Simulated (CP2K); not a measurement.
# N2O (nitrous oxide) at BLYP-D3(BJ)/DZVP-MOLOPT-SR-GTH (core potential)

Aim: the vertical ionisation energy of N2O (nitrous oxide) at BLYP-D3(BJ)/DZVP-MOLOPT-SR-GTH (core potential), from 2 runs. 

The calculation is run with CP2K 2026.2.

5 further runs of the same task are left out: 3 that didn't finish, 2 set aside as unsound or not needed.

**The experiment to reproduce.**

From NIST CCCBDB, for the gas: dipole moment 0.17 D.

How close the calculation comes is told below.

**1. The molecule**

N2O has 3 atoms, charge 0, and is taken as a singlet. As SMILES, `N#[N+][O-]`. The coordinates come from a PBE0-D4/def2-TZVP relaxation.

Bond lengths: N1–N2 1.118 Å, N2–O3 1.174 Å. Angles: N1–N2–O3 180.0°.

**2. The energy at BLYP-D3(BJ)/DZVP-MOLOPT-SR-GTH (core potential)**

The input, job.inp:

```
&GLOBAL
  PROJECT job
  RUN_TYPE ENERGY
  PRINT_LEVEL MEDIUM
&END GLOBAL
&FORCE_EVAL
  METHOD QS
  &DFT
    BASIS_SET_FILE_NAME BASIS_MOLOPT
    POTENTIAL_FILE_NAME GTH_POTENTIALS
    CHARGE 0
    MULTIPLICITY 1
    &QS
      METHOD GPW
      EPS_DEFAULT 1.0E-10
    &END QS
    &MGRID
      CUTOFF 400
      REL_CUTOFF 50
      NGRIDS 4
    &END MGRID
    &POISSON
      PERIODIC NONE
      POISSON_SOLVER MULTIPOLE
    &END POISSON
    &SCF
      SCF_GUESS ATOMIC
      EPS_SCF 1.0E-06
      MAX_SCF 80
      ADDED_MOS 5
      &DIAGONALIZATION
        ALGORITHM STANDARD
      &END DIAGONALIZATION
      &MIXING
        METHOD PULAY_MIXING
        ALPHA 0.3
        NBUFFER 4
      &END MIXING
    &END SCF
    &XC
      &XC_FUNCTIONAL BLYP
      &END XC_FUNCTIONAL
      &VDW_POTENTIAL
        POTENTIAL_TYPE PAIR_POTENTIAL
        &PAIR_POTENTIAL
          TYPE DFTD3(BJ)
          PARAMETER_FILE_NAME dftd3.dat
          REFERENCE_FUNCTIONAL BLYP
          R_CUTOFF 15
        &END PAIR_POTENTIAL
      &END VDW_POTENTIAL
    &END XC
    &PRINT
      &MOMENTS
        PERIODIC F
        REFERENCE COM
        MAX_MOMENT 1
      &END MOMENTS
      &MO ON
        ENERGIES T
        OCCUPATION_NUMBERS T
        NDIGITS 6
        &EACH
          QS_SCF 0
        &END EACH
        ADD_LAST NUMERIC
      &END MO
      &HIRSHFELD OFF
      &END HIRSHFELD
    &END PRINT
  &END DFT
  &SUBSYS
    &CELL
      ABC [angstrom] 8 9 7.3
      PERIODIC NONE
    &END CELL
    &COORD
      N     -0.511700     1.001300    -0.167900
      N     -0.008400     0.016500    -0.002800
      O      0.520100    -1.017800     0.170700
    &END COORD
    &TOPOLOGY
      &CENTER_COORDINATES
      &END CENTER_COORDINATES
    &END TOPOLOGY
    &KIND N
      BASIS_SET DZVP-MOLOPT-SR-GTH-q5
      POTENTIAL GTH-BLYP-q5
    &END KIND
    &KIND O
      BASIS_SET DZVP-MOLOPT-SR-GTH-q6
      POTENTIAL GTH-BLYP-q6
    &END KIND
  &END SUBSYS
&END FORCE_EVAL
```

Run with:

```console
$ OMP_NUM_THREADS=1 cp2k.psmp job.inp > job.out
```

The program printed, cut to the lines that bear on the results:

```text
CP2K| version string:                                       CP2K version 2026.2
[...]
 GLOBAL| Method name                                                        CP2K
[...]
 GLOBAL| Run type                                                         ENERGY
[...]
 DFT| Spin restricted Kohn-Sham (RKS) calculation                            RKS
 DFT| Multiplicity                                                             1
[...]
 DFT| Charge                                                                   0
[...]
 FUNCTIONAL| BECKE88:
 FUNCTIONAL| LYP:
[...]
 QS| Method:                                                                 GPW
[...]
 QS| Density cutoff [a.u.]:                                                200.0
[...]
 QS| Relative density cutoff [a.u.]:                                        25.0
[...]
                             - Atoms:                                          3
[...]
                             - Spherical basis functions:                     39
[...]
 Number of electrons:                                                         16
[...]
     1 NoMix/Diag. 0.30E+00    0.3     0.70485027       -35.7784297522 -3.58E+01
[...]
    23 Pulay/Diag. 0.30E+00    0.4     0.00000035       -35.7962043995  2.14E-06
  *** SCF run converged in    23 steps ***
[...]
  Overlap energy of the core charge distribution:               0.00000154655765
  Self energy of the core charge distribution:                -91.58247706967285
  Core Hamiltonian energy:                                     26.32979097544936
  Hartree energy:                                              37.86161066475294
  Exchange-correlation energy:                                 -8.40290880984409
  Dispersion energy:                                           -0.00222170672482
  Total energy:                                               -35.79620439948181
[...]
                     Mulliken Population Analysis
 #  Atom  Element  Kind  Atomic population                           Net charge
       1     N        1          5.259361                             -0.259361
       2     N        1          4.761582                              0.238418
       3     O        2          5.979057                              0.020943
 # Total charge                             16.000000                  0.000000
[...]
  Dipole moment [Debye]
    X=  0.8286732E-01 Y= -0.1614222E+00 Z=  0.2727985E-01  Total=      0.1834893
 ENERGY| Total FORCE_EVAL ( QS ) energy [hartree]            -35.796204399481809
[...]
```

Run time: 9.6 s. Hardware: 1 thread of AMD EPYC 9R45 (Zen 5), shared host; peak memory 0.74 GiB.

**3. The doublet cation at the same level**

The input, mol.inp:

```
&GLOBAL
   PROJECT_NAME mol
   RUN_TYPE ENERGY
   PRINT_LEVEL MEDIUM
&END GLOBAL

&FORCE_EVAL
   METHOD QS
   &DFT
      BASIS_SET_FILE_NAME BASIS_MOLOPT
      POTENTIAL_FILE_NAME GTH_POTENTIALS
      CHARGE 1
      MULTIPLICITY 2
      UKS T
      &QS
         METHOD GPW
         EPS_DEFAULT 1.0E-10
      &END QS
      &MGRID
         CUTOFF 400
         REL_CUTOFF 50
         NGRIDS 4
      &END MGRID
      &POISSON
         PERIODIC NONE
         POISSON_SOLVER MULTIPOLE
      &END POISSON
      &SCF
         SCF_GUESS ATOMIC
         EPS_SCF 1.0E-06
         MAX_SCF 40
         &OT
            MINIMIZER CG
            PRECONDITIONER FULL_SINGLE_INVERSE
            LINESEARCH 3PNT
         &END OT
         &OUTER_SCF
            EPS_SCF 1.0E-06
            MAX_SCF 10
         &END OUTER_SCF
      &END SCF
      &XC
         &XC_FUNCTIONAL BLYP
         &END XC_FUNCTIONAL
         &VDW_POTENTIAL
            POTENTIAL_TYPE PAIR_POTENTIAL
            &PAIR_POTENTIAL
               TYPE DFTD3(BJ)
               PARAMETER_FILE_NAME dftd3.dat
               REFERENCE_FUNCTIONAL BLYP
               R_CUTOFF 15
            &END PAIR_POTENTIAL
         &END VDW_POTENTIAL
      &END XC
      &PRINT
         &MOMENTS
            PERIODIC F
            REFERENCE COM
            MAX_MOMENT 1
         &END MOMENTS
         &MO_CUBES
            NLUMO 1
            NHOMO -1
            WRITE_CUBE F
         &END MO_CUBES
         &HIRSHFELD OFF
         &END HIRSHFELD
      &END PRINT
   &END DFT
   &SUBSYS
      &CELL
         ABC 8 9 7.3
         PERIODIC NONE
      &END CELL
      &COORD
         SCALED T
         N    0.43551250   0.61217222   0.47680822
         N    0.49842500   0.50275000   0.49942466
         O    0.56448750   0.38782778   0.52319178
      &END COORD
      &KIND N
         BASIS_SET DZVP-MOLOPT-SR-GTH-q5
         POTENTIAL GTH-BLYP-q5
      &END KIND
      &KIND O
         BASIS_SET DZVP-MOLOPT-SR-GTH-q6
         POTENTIAL GTH-BLYP-q6
      &END KIND
   &END SUBSYS
&END FORCE_EVAL
```

Run with:

```console
$ OMP_NUM_THREADS=1 cp2k.psmp -i mol.inp > mol.out 2>&1
```

The program printed, cut to the lines that bear on the results:

```text
CP2K| version string:                                       CP2K version 2026.2
[...]
 GLOBAL| Method name                                                        CP2K
[...]
 GLOBAL| Run type                                                         ENERGY
[...]
 DFT| Spin unrestricted (spin-polarized) Kohn-Sham calculation               UKS
 DFT| Multiplicity                                                             2
[...]
 DFT| Charge                                                                   1
[...]
 FUNCTIONAL| BECKE88:
 FUNCTIONAL| LYP:
[...]
 QS| Method:                                                                 GPW
[...]
 QS| Density cutoff [a.u.]:                                                200.0
[...]
 QS| Relative density cutoff [a.u.]:                                        25.0
[...]
                             - Atoms:                                          3
[...]
                             - Spherical basis functions:                     39
[...]
 Number of electrons:                                                          8
[...]
     1 OT CG       0.64E-01    0.6     0.13244324       -33.8079610938 -3.38E+01
[...]
    19 OT CG       0.13E+00    0.6     0.00000082       -35.3315661406 -1.01E-10
  *** SCF run converged in    19 steps ***
[...]
  Overlap energy of the core charge distribution:               0.00000154655831
  Self energy of the core charge distribution:                -91.58247706967285
  Core Hamiltonian energy:                                     25.73462180237846
  Hartree energy:                                              38.52787908936823
  Exchange-correlation energy:                                 -8.00936980245701
  Dispersion energy:                                           -0.00222170672995
  Total energy:                                               -35.33156614055482
[...]
                     Mulliken Population Analysis
 #  Atom  Element  Kind  Atomic population (alpha,beta) Net charge  Spin moment
       1     N        1         2.688426     2.248248     0.063325     0.440178
       2     N        1         2.178664     2.288123     0.533212    -0.109459
       3     O        2         3.132909     2.463628     0.403462     0.669281
 # Total charge and spin        8.000000     7.000000     1.000000     1.000000
[...]
 HOMO - LUMO gap [eV] :    0.899774
 ENERGY| Total FORCE_EVAL ( QS ) energy [hartree]            -35.331566140554820
[...]
```

Run time: 2.2 min. Hardware: 1 thread of AMD EPYC 9R45 (Zen 5), shared host; peak memory 0.71 GiB.

**4. Outcome**

At BLYP-D3(BJ)/DZVP-MOLOPT-SR-GTH (core potential):

```
                                          quantity         value
                         singlet N2O: total energy  -35.79620 Eh
                        singlet N2O: dipole moment        0.18 D
                          singlet N2O: HOMO energy      -8.16 eV
                          singlet N2O: LUMO energy      -1.17 eV
                        singlet N2O: HOMO–LUMO gap       6.99 eV
                    singlet N2O: dispersion energy  -5.83 kJ/mol
                      doublet cation: total energy  -35.33157 Eh
doublet cation: HOMO energy (highest over α and β)     -17.98 eV
 doublet cation: LUMO energy (lowest over α and β)     -17.08 eV
                 doublet cation: dispersion energy  -5.83 kJ/mol
                              doublet cation: ⟨S²⟩         0.762
vertical ionisation energy (to the doublet cation)     12.643 eV
```

What this shows: The vertical ionisation energy comes to 12.64 eV (1220 kJ/mol). The negative HOMO energy of the first species, 8.16 eV, lies 4.48 eV below that difference. At BLYP-D3(BJ)/DZVP-MOLOPT-SR-GTH: Experiment gives 0.17 D for the dipole moment (NIST CCCBDB), so the computed value is 0.01 D (8 %) too high.
